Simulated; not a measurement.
Lattice thermal conductivity (direction average) of rock salt CaO from the linearised phonon Boltzmann equation (three-phonon plus isotope scattering), r2SCAN density-functional theory (plane waves, PAW); third-order constants from a 128-atom supercell out to 5.1 Å, harmonic mesh 8×8×8, k mesh 8×8×8, scattering mesh 19×19×19.

```csv
T (K),κ (W/m/K)
200,?
250,34.6
300,28.6
400,21.4
500,17.2
600,14.4
800,10.9
1000,8.80
```

Problem. Fit a power law y = A x^b to κ (y) against T (x) over the rows shown, predict the withheld row, and say how far to trust it.

Solution. With u = ln x and v = ln y, the means are 6.203 and 2.862, Σ(u−ū)(v−v̄) = -1.503 and Σ(u−ū)² = 1.525, so the slope is -0.986 and the intercept 8.976. The largest residual of the fit is 0.34. At x = 200 it predicts 42.7; the computed value is 44.2, so the extrapolation misses by -1.5 (-3.4 %). The form of the fit is imposed, not derived, and one withheld row is a single test of it.

Computed at 300 K against measurement: lattice thermal conductivity 29 computed, 27 measured W/(m K) (+6 %; Cormac Toher, Corey Oses, Jose J. Plata et al., Physical Review Materials (2017), arXiv:1611.05714).  

The result is for a perfect infinite crystal and omits four-phonon processes.

The crystal is held in this phase throughout; melting and phase transitions are not modelled.

The program is an electronic-structure code.
